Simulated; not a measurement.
**AlNH (quartet): correlated methods under varied settings at scale of all distances = 1.730**

What do other methods and options give for AlNH (quartet) at this geometry, and how long do they take?

Program: an electronic-structure code, Gaussian basis. Level of theory: the settings change from run to run. These are calculated values, not measurements.

19 further runs of the same task are left out: 3 for a known fault of the program, 11 that didn't finish, 5 set aside as unsound or not needed.

### Step 1. The geometry

The geometry derives from a PBE0/def2-TZVP stationary point (not a proven minimum). All distances are scaled together.

3 atoms, charge 0, spin multiplicity 4.

Atoms are counted from 1 here; the program's logs count them from 0.

No contacts short enough for the rule that draws bonds.

Geometry (Å):

```xyz
3
charge 0, multiplicity 4
Al    0.0000   -0.0552    1.1936
N     0.0000    0.2091   -2.0983
H     0.0000   -1.4292   -2.7927
```

### Step 2. CCSD on UHF/6-31G

The input, in.yaml:

```yaml
crystal:
  periodic: [false, false, false]
  atoms:
    - {symbol: Al, position_ang: [0.000000, -0.055165, 1.193609]}
    - {symbol: N, position_ang: [0.000000, 0.209112, -2.098320]}
    - {symbol: H, position_ang: [0.000000, -1.429195, -2.792685]}
basis:
  gaussian: {orbitals: 6-31G}
magnetization: {spin_polarized: true, initial_magnetization: 3}
correlation: {method: ccsd, electrons: outside_noble_gas, diis_vectors: 4}
```

Started as:

```console
> dft run in.yaml --threads 1 --pin off --events-out ev --progress --plain --max-ram 2393MiB
```

Log:

```text
Functional definition: HF
  name "HF"
  cite "Fock, Z. Phys. 61, 126 (1930) doi:10.1007/BF01340294"
  parent pbe
  exchange = exact_x
  correlation = 0
302 factors; integrals over basis functions are off by at most 2.5e-4 eV
mean field evaluation 1: about -8070.4798 eV, gradient 9.6e0 eV
mean field evaluation 2: about -8070.5238 eV, gradient 9.6e0 eV
mean field evaluation 4: about -8071.9431 eV, gradient 1.3e0 eV
mean field evaluation 8: about -8071.9681 eV, gradient 3.2e-1 eV
mean field evaluation 16: about -8073.5840 eV, gradient 1.2e-1 eV
mean field evaluation 32: about -8074.6512 eV, gradient 4.9e-6 eV
mean field evaluation 64: about -8071.9840 eV, gradient 7.9e-4 eV
mean field evaluation 96: about -8064.0592 eV, gradient 2.4e1 eV
mean field evaluation 128: about -8073.5806 eV, gradient 8.6e-2 eV
mean field evaluation 160: about -8074.6505 eV, gradient 2.6e-1 eV
mean field evaluation 192: about -8073.5841 eV, gradient 2.0e-2 eV
mean field evaluation 224: about -8074.6512 eV, gradient 7.5e-4 eV
mean field evaluation 256: about -8074.6510 eV, gradient 1.1e-1 eV
mean field evaluation 288: about -8072.6925 eV, gradient 6.1e0 eV
mean field evaluation 320: about -8071.1604 eV, gradient 7.5e-1 eV
mean field evaluation 352: about -8071.3644 eV, gradient 1.2e1 eV
mean field evaluation 384: about -8074.6488 eV, gradient 2.7e-1 eV
mean field evaluation 416: about -8074.3648 eV, gradient 2.7e-4 eV
mean field evaluation 448: about -8073.5836 eV, gradient 3.4e-2 eV
mean field evaluation 480: about -8073.5632 eV, gradient 7.7e-1 eV
mean field evaluation 512: about -8073.5612 eV, gradient 5.6e-3 eV
mean field evaluation 544: about -8071.5165 eV, gradient 4.3e-3 eV
mean field evaluation 576: about -8071.1623 eV, gradient 3.4e-2 eV
mean field evaluation 608: about -8071.3571 eV, gradient 9.7e-3 eV
mean field evaluation 640: about -8071.4745 eV, gradient 8.4e-2 eV
mean field evaluation 672: about -8071.9352 eV, gradient 3.2e0 eV
mean field evaluation 704: about -8074.6512 eV, gradient 3.0e-2 eV
mean field evaluation 736: about -8073.5569 eV, gradient 6.6e-1 eV
mean field evaluation 768: about -8074.3648 eV, gradient 2.3e-3 eV
mean field evaluation 800: about -8071.4741 eV, gradient 3.0e-1 eV
mean field evaluation 832: about -8071.1616 eV, gradient 7.3e-2 eV
mean field evaluation 864: about -8071.4730 eV, gradient 3.8e-4 eV
mean field evaluation 896: about -8073.5613 eV, gradient 3.7e-2 eV
mean field evaluation 928: about -8071.5833 eV, gradient 9.3e-2 eV
mean field evaluation 960: about -8070.9824 eV, gradient 7.8e-3 eV
mean field evaluation 992: about -8069.5764 eV, gradient 9.0e-2 eV
mean field evaluation 1024: about -8069.5581 eV, gradient 7.3e-2 eV
mean field evaluation 1056: about -8069.6279 eV, gradient 1.2e0 eV
mean field evaluation 1088: about -8069.7750 eV, gradient 1.2e-1 eV
mean field evaluation 1120: about -8070.9093 eV, gradient 1.8e-2 eV
mean field evaluation 1152: about -8069.5721 eV, gradient 5.5e-3 eV
mean field evaluation 1184: about -8069.2536 eV, gradient 5.0e-2 eV
mean field evaluation 1216: about -8074.6510 eV, gradient 7.2e-2 eV
mean field evaluation 1248: about -8073.2846 eV, gradient 4.2e0 eV
mean field evaluation 1280: about -8073.5635 eV, gradient 1.7e-2 eV
mean field evaluation 1312: about -8073.5816 eV, gradient 2.5e-2 eV
mean field evaluation 1344: about -8073.5806 eV, gradient 2.3e-1 eV
mean field evaluation 1376: about -8073.5028 eV, gradient 6.1e-1 eV
mean field -8074.65124364 eV, -296.7379600087 hartree, gradient 2.8e-6 eV, S^2 4.513152; 32 other end points of the search recorded, 0 dependent functions left out
determinant -8074.65124364 eV, -296.7379600087 hartree, with singles and doubles -8076.91205186 eV, -296.8210431784 hartree
determinant -8074.65123412 eV, -296.7379596589 hartree, with singles and doubles -8076.91067625 eV, -296.8209926256 hartree
determinant -8074.36481310 eV, -296.7274338805 hartree, with singles and doubles -8076.63854939 eV, -296.8109921480 hartree
determinant -8073.58416009 eV, -296.6987454115 hartree, with singles and doubles -8075.41060685 eV, -296.7658660919 hartree
determinant -8073.57716701 eV, -296.6984884203 hartree, with singles and doubles -8075.35484518 eV, -296.7638168884 hartree
determinant -8073.56122030 eV, -296.6979023899 hartree, with singles and doubles -8075.43232208 eV, -296.7666641118 hartree
determinant -8073.08674219 eV, -296.6804656407 hartree, with singles and doubles -8076.76524160 eV, -296.8156480007 hartree
determinant -8071.98404775 eV, -296.6399423675 hartree, with singles and doubles -8075.85234858 eV, -296.7820998009 hartree
determinant -8071.59833392 eV, -296.6257676456 hartree, with singles and doubles -8074.30549916 eV, -296.7252541333 hartree
determinant -8071.51647505 eV, -296.6227593877 hartree, with singles and doubles -8073.65066186 eV, -296.7011893065 hartree
determinant -8071.47568340 eV, -296.6212603223 hartree, with singles and doubles -8072.98905696 eV, -296.6768757749 hartree
determinant -8071.47304232 eV, -296.6211632644 hartree, with singles and doubles -8073.03850951 eV, -296.6786931226 hartree
determinant -8071.46140360 eV, -296.6207355491 hartree, with singles and doubles -8073.14835853 eV, -296.6827299995 hartree
determinant -8071.35712009 eV, -296.6169032011 hartree, with singles and doubles -8074.71601233 eV, -296.7403402141 hartree
determinant -8071.16154858 eV, -296.6097160804 hartree, with singles and doubles -8072.65722171 eV, -296.6646810542 hartree
determinant -8074.65124364 eV, -296.7379600087 hartree, with singles and doubles -8076.99451656 eV, -296.8240737001 hartree
determinant -8074.65123412 eV, -296.7379596589 hartree, with singles and doubles -8076.99531789 eV, -296.8241031483 hartree
determinant -8074.36481310 eV, -296.7274338805 hartree, with singles and doubles -8076.72658345 eV, -296.8142273398 hartree
determinant -8073.08674219 eV, -296.6804656407 hartree, with singles and doubles -8076.93960469 eV, -296.8220557262 hartree
determinant -8072.78895221 eV, -296.6695220609 hartree, with singles and doubles -8076.94585431 eV, -296.8222853952 hartree
determinant -8072.78895221 eV, -296.6695220609 hartree, with singles and doubles -8076.96540506 eV, -296.8230038720 hartree
6 core orbitals not correlated: weight in the atoms' cores, before any rotation towards them, 1.000 or more for the frozen orbitals, at most 0.000 for the correlated occupied ones
reference -8074.65124364 eV, -296.7379600087 hartree; 6, 3 occupied and 12, 15 virtual orbitals, 302 factors
second order -1.37462284 eV of doubles, -0.00000000 eV of singles
cycle   1  -2.34327389 eV  change   -9.7e-7 eV  update   4.2e-6
cycle   2  -2.34327352 eV  change    3.7e-7 eV  update   3.7e-6
cycle   3  -2.34327136 eV  change    2.2e-6 eV  update   2.8e-6
cycle   4  -2.34326543 eV  change    5.9e-6 eV  update   1.9e-6
cycle   5  -2.34326369 eV  change    1.7e-6 eV  update   9.7e-7
Total energy: -8076.99450733 eV, -296.8240733609 hartree
```

It took 2.9 s on 1 thread of Arm Neoverse V2, shared host.

From the report: ⟨S²⟩ of the determinant 4.513 (pure quartet: 3.75); correlation -2.3433 eV; T1 0.064; largest double amplitude 0.23. The determinant is far from a pure spin state, so its energy mixes those of several spin states (harmless only where they are near-degenerate, as at dissociation).

### Step 3. NEVPT2(7,5)/6-31G

The input, in.yaml:

```yaml
crystal:
  periodic: [false, false, false]
  atoms:
    - {symbol: Al, position_ang: [0.000000, -0.055165, 1.193609]}
    - {symbol: N, position_ang: [0.000000, 0.209112, -2.098320]}
    - {symbol: H, position_ang: [0.000000, -1.429195, -2.792685]}
basis:
  gaussian: {orbitals: 6-31G}
magnetization: {spin_polarized: false, initial_magnetization: 3}
correlation: {method: sc_nevpt2, electrons: valence, active_space: {window: {electrons: 7, orbitals: 5}, states: [{multiplicity: 4, weights: [0.5, 0.5]}]}}
scf: {lower_state_search: light}
```

Same command.

Log:

```text
Functional definition: HF
  name "HF"
  cite "Fock, Z. Phys. 61, 126 (1930) doi:10.1007/BF01340294"
  parent pbe
  exchange = exact_x
  correlation = 0
503 factors; integrals over basis functions are off by at most 1.0e-7 eV
mean field evaluation 1: about -8070.4167 eV, gradient 1.1e1 eV
mean field evaluation 2: about -8070.4507 eV, gradient 1.1e1 eV
mean field evaluation 4: about -8071.8569 eV, gradient 8.8e0 eV
mean field evaluation 8: about -8072.7981 eV, gradient 1.2e0 eV
mean field evaluation 16: about -8072.8254 eV, gradient 1.8e-5 eV
mean field evaluation 32: about -8072.8222 eV, gradient 3.8e-5 eV
mean field evaluation 64: about -8072.8222 eV, gradient 3.7e-6 eV
mean field evaluation 96: about -8070.8547 eV, gradient 1.8e-4 eV
mean field evaluation 128: about -8072.7525 eV, gradient 3.2e0 eV
mean field evaluation 160: about -8072.8283 eV, gradient 1.9e-1 eV
mean field evaluation 192: about -8072.8222 eV, gradient 2.3e-6 eV
mean field evaluation 224: about -8068.2356 eV, gradient 1.8e1 eV
mean field evaluation 256: about -8072.1173 eV, gradient 6.4e0 eV
mean field evaluation 288: about -8072.6106 eV, gradient 1.9e-1 eV
mean field evaluation 320: about -8072.8254 eV, gradient 8.8e-3 eV
mean field -8072.82535723 eV, -296.6708599207 hartree, gradient 2.1e-6 eV, S^2 3.750000; 17 other end points of the search recorded, 0 dependent functions left out
reference -8072.82535723 eV, -296.6708599207 hartree; 12, 9 occupied and 12, 15 virtual orbitals, 503 factors
state -8071.66321703 eV, -296.6281520558 hartree
state -8070.85294486 eV, -296.5983751028 hartree
state -8071.66321703 eV, -296.6281520558 hartree; corrected -8074.03152406 eV, -296.7151857339 hartree
state -8070.85294486 eV, -296.5983751028 hartree; corrected -8073.15433505 eV, -296.6829496326 hartree
state -8072.54705895 eV, -296.6606326474 hartree
state -8069.92281259 eV, -296.5641933726 hartree
state -8072.54705895 eV, -296.6606326474 hartree; corrected -8075.18165392 eV, -296.7574522268 hartree
state -8069.92281259 eV, -296.5641933726 hartree; corrected -8072.34669750 eV, -296.6532695000 hartree
state -8072.54705895 eV, -296.6606326474 hartree; corrected -8075.18165392 eV, -296.7574522268 hartree
state -8069.92281259 eV, -296.5641933726 hartree; corrected -8072.34669750 eV, -296.6532695000 hartree
state -8070.90906262 eV, -296.6004373925 hartree
state -8070.83646050 eV, -296.5977693140 hartree
state -8070.90906262 eV, -296.6004373925 hartree; corrected -8072.54377155 eV, -296.6605118379 hartree
state -8070.83646050 eV, -296.5977693140 hartree; corrected -8072.47101330 eV, -296.6578380213 hartree
state -8072.54705895 eV, -296.6606326474 hartree; corrected -8075.18165392 eV, -296.7574522268 hartree
state -8069.92281259 eV, -296.5641933726 hartree; corrected -8072.34669750 eV, -296.6532695000 hartree
WARN: the results are in doubt because another end's mean lies 0.023 eV lower, and its corrected mean 0.171 eV higher
Total energy: -8073.76417571 eV, -296.7053608634 hartree
In doubt: another end's mean lies 0.023 eV lower, and its corrected mean 0.171 eV higher
```

Wall time 1.8 s (1 thread of Arm Neoverse V2, shared host).

From the report: 6 determinants; active occupations (of the averaged states) 2.00, 1.50, 1.50, 1.00, 1.00. Mind the lines of doubt at the end of the log.

### Step 4. CCSDT on ROHF/6-31G

The input, in.yaml:

```yaml
crystal:
  periodic: [false, false, false]
  atoms:
    - {symbol: Al, position_ang: [0.000000, -0.055165, 1.193609]}
    - {symbol: N, position_ang: [0.000000, 0.209112, -2.098320]}
    - {symbol: H, position_ang: [0.000000, -1.429195, -2.792685]}
basis:
  gaussian: {orbitals: 6-31G, fitting: {mean_field: def2-universal-jkfit}}
magnetization: {spin_polarized: false, initial_magnetization: 3}
correlation: {method: ccsdt, electrons: outside_noble_gas}
scf: {lower_state_search: off}
```

Launched as before.

Log:

```text
Functional definition: HF
  name "HF"
  cite "Fock, Z. Phys. 61, 126 (1930) doi:10.1007/BF01340294"
  parent pbe
  exchange = exact_x
  correlation = 0
these checks for a lower state are left out or cut short: stability, starts, cluster_reference, orbital_swaps, neighbouring_geometries, increment
223 factors; integrals over basis functions are off by at most 1.6e-1 eV
mean field evaluation 1: about -8070.4467 eV, gradient 1.1e1 eV
mean field evaluation 2: about -8034.9545 eV, gradient 5.6e1 eV
mean field evaluation 4: about -8072.4698 eV, gradient 5.7e0 eV
mean field evaluation 8: about -8072.8244 eV, gradient 2.6e-1 eV
mean field -8072.82501317 eV, -296.6708472768 hartree, gradient 1.3e-6 eV, S^2 3.750000; 0 other end points of the search recorded, 0 dependent functions left out
6 core orbitals not correlated: weight in the atoms' cores, before any rotation towards them, 1.000 or more for the frozen orbitals, at most 0.000 for the correlated occupied ones
reference -8072.82501317 eV, -296.6708472768 hartree; 6, 3 occupied and 12, 15 virtual orbitals, 223 factors
second order -2.67653443 eV of doubles, -0.06433598 eV of singles
cycle   1  -3.40254808 eV  change   -6.6e-1 eV  update   1.1e-1
cycle   2  -4.06730434 eV  change   -6.6e-1 eV  update   6.6e-2
cycle   3  -4.13597853 eV  change   -6.9e-2 eV  update   3.0e-2
cycle   4  -4.17681556 eV  change   -4.1e-2 eV  update   2.1e-2
cycle   5  -4.21860248 eV  change   -4.2e-2 eV  update   1.1e-2
cycle   6  -4.21253392 eV  change    6.1e-3 eV  update   6.7e-3
cycle   7  -4.21554369 eV  change   -3.0e-3 eV  update   5.3e-3
cycle   8  -4.22529328 eV  change   -9.7e-3 eV  update   4.6e-3
cycle   9  -4.23532030 eV  change   -1.0e-2 eV  update   3.5e-3
cycle  10  -4.23725788 eV  change   -1.9e-3 eV  update   1.6e-3
cycle  11  -4.23906949 eV  change   -1.8e-3 eV  update   6.3e-4
cycle  12  -4.23914151 eV  change   -7.2e-5 eV  update   3.0e-4
cycle  13  -4.23954026 eV  change   -4.0e-4 eV  update   1.7e-4
cycle  14  -4.23955157 eV  change   -1.1e-5 eV  update   1.2e-4
cycle  15  -4.23949075 eV  change    6.1e-5 eV  update   9.4e-5
cycle  16  -4.23950365 eV  change   -1.3e-5 eV  update   6.3e-5
cycle  17  -4.23950478 eV  change   -1.1e-6 eV  update   4.2e-5
cycle  18  -4.23953339 eV  change   -2.9e-5 eV  update   2.9e-5
cycle  19  -4.23955045 eV  change   -1.7e-5 eV  update   1.8e-5
cycle  20  -4.23954435 eV  change    6.1e-6 eV  update   1.2e-5
cycle  21  -4.23953376 eV  change    1.1e-5 eV  update   8.7e-6
cycle  22  -4.23953225 eV  change    1.5e-6 eV  update   5.8e-6
cycle  23  -4.23953630 eV  change   -4.0e-6 eV  update   4.2e-6
cycle  24  -4.23954420 eV  change   -7.9e-6 eV  update   2.9e-6
cycle  25  -4.23955025 eV  change   -6.1e-6 eV  update   2.0e-6
cycle  26  -4.23955260 eV  change   -2.3e-6 eV  update   1.3e-6
cycle  27  -4.23955303 eV  change   -4.4e-7 eV  update   8.6e-7
Total energy: -8077.06456621 eV, -296.8266479771 hartree
Checks for a lower state left out: stability, starts, cluster_reference, orbital_swaps, neighbouring_geometries, increment
```

Wall time 0.96 s (1 thread of Arm Neoverse V2, shared host).

From the report: correlation -4.2396 eV; T1 0.056; largest double amplitude 0.22.

### Step 5. NEVPT4(SD)(3,5)/6-31G

The input, in.yaml:

```yaml
crystal:
  periodic: [false, false, false]
  atoms:
    - {symbol: Al, position_ang: [0.000000, -0.055165, 1.193609]}
    - {symbol: N, position_ang: [0.000000, 0.209112, -2.098320]}
    - {symbol: H, position_ang: [0.000000, -1.429195, -2.792685]}
basis:
  gaussian: {orbitals: 6-31G}
magnetization: {spin_polarized: false, initial_magnetization: 3}
correlation: {method: fic_nevpt4_sd, electrons: outside_noble_gas, active_space: {window: {electrons: 3, orbitals: 5}}}
```

The command is unchanged.

Log:

```text
Functional definition: HF
  name "HF"
  cite "Fock, Z. Phys. 61, 126 (1930) doi:10.1007/BF01340294"
  parent pbe
  exchange = exact_x
  correlation = 0
302 factors; integrals over basis functions are off by at most 2.5e-4 eV
mean field evaluation 1: about -8070.4170 eV, gradient 1.1e1 eV
mean field evaluation 2: about -8070.4505 eV, gradient 1.1e1 eV
mean field evaluation 4: about -8071.8573 eV, gradient 8.8e0 eV
mean field evaluation 8: about -8072.7976 eV, gradient 1.2e0 eV
mean field evaluation 16: about -8072.8252 eV, gradient 1.7e-5 eV
mean field evaluation 32: about -8072.8221 eV, gradient 3.4e-5 eV
mean field evaluation 64: about -8072.8221 eV, gradient 3.2e-6 eV
mean field evaluation 96: about -8070.8545 eV, gradient 1.8e-4 eV
mean field evaluation 128: about -8072.7524 eV, gradient 3.2e0 eV
mean field evaluation 160: about -8072.8282 eV, gradient 1.9e-1 eV
mean field evaluation 192: about -8072.8221 eV, gradient 2.1e-6 eV
mean field evaluation 224: about -8068.2354 eV, gradient 1.8e1 eV
mean field evaluation 256: about -8072.1196 eV, gradient 6.4e0 eV
mean field evaluation 288: about -8072.6105 eV, gradient 1.9e-1 eV
mean field evaluation 320: about -8072.8253 eV, gradient 8.8e-3 eV
mean field -8072.82524972 eV, -296.6708559697 hartree, gradient 2.0e-6 eV, S^2 3.750000; 17 other end points of the search recorded, 0 dependent functions left out
reference -8072.82524972 eV, -296.6708559697 hartree; 12, 9 occupied and 12, 15 virtual orbitals, 302 factors
state -8072.93087068 eV, -296.6747374683 hartree
state -8072.93087068 eV, -296.6747374683 hartree; corrected -8076.72185197 eV, -296.8140534611 hartree
Total energy: -8076.72185197 eV, -296.8140534611 hartree
```

Wall time 2.1 s (1 thread of Arm Neoverse V2, shared host).

From the report: 6 determinants; active occupations 1.00, 1.00, 1.00, 0.00, 0.00.

### Step 6. MP2 on ROHF/6-31G

in.yaml, as its differences from that of step 5:

```diff
@@ -9,2 +9,2 @@
 magnetization: {spin_polarized: false, initial_magnetization: 3}
-correlation: {method: fic_nevpt4_sd, electrons: outside_noble_gas, active_space: {window: {electrons: 3, orbitals: 5}}}
+correlation: {method: mp2, electrons: all}
```

The command is unchanged.

Log:

```text
Functional definition: HF
  name "HF"
  cite "Fock, Z. Phys. 61, 126 (1930) doi:10.1007/BF01340294"
  parent pbe
  exchange = exact_x
  correlation = 0
302 factors; integrals over basis functions are off by at most 2.5e-4 eV
mean field evaluation 1: about -8070.4170 eV, gradient 1.1e1 eV
mean field evaluation 2: about -8070.4505 eV, gradient 1.1e1 eV
mean field evaluation 4: about -8071.8573 eV, gradient 8.8e0 eV
mean field evaluation 8: about -8072.7976 eV, gradient 1.2e0 eV
mean field evaluation 16: about -8072.8252 eV, gradient 1.7e-5 eV
mean field evaluation 32: about -8072.8221 eV, gradient 3.4e-5 eV
mean field evaluation 64: about -8072.8221 eV, gradient 3.2e-6 eV
mean field evaluation 96: about -8070.8545 eV, gradient 1.8e-4 eV
mean field evaluation 128: about -8072.7524 eV, gradient 3.2e0 eV
mean field evaluation 160: about -8072.8282 eV, gradient 1.9e-1 eV
mean field evaluation 192: about -8072.8221 eV, gradient 2.1e-6 eV
mean field evaluation 224: about -8068.2354 eV, gradient 1.8e1 eV
mean field evaluation 256: about -8072.1196 eV, gradient 6.4e0 eV
mean field evaluation 288: about -8072.6105 eV, gradient 1.9e-1 eV
mean field evaluation 320: about -8072.8253 eV, gradient 8.8e-3 eV
mean field -8072.82524972 eV, -296.6708559697 hartree, gradient 2.0e-6 eV, S^2 3.750000; 17 other end points of the search recorded, 0 dependent functions left out
mean field evaluation 352: about -8071.9749 eV, gradient 2.1e-1 eV
unrestricted determinant -8073.58415970 eV, -296.6987453970 hartree, S^2 4.7394
reference -8072.82524972 eV, -296.6708559697 hartree; 12, 9 occupied and 12, 15 virtual orbitals, 302 factors
second order -2.79331667 eV of doubles, -0.06532382 eV of singles
Total energy: -8075.68389022 eV, -296.7759090703 hartree
```

Wall time 0.78 s (1 thread of Arm Neoverse V2, shared host).

[end of part 1 of 2]
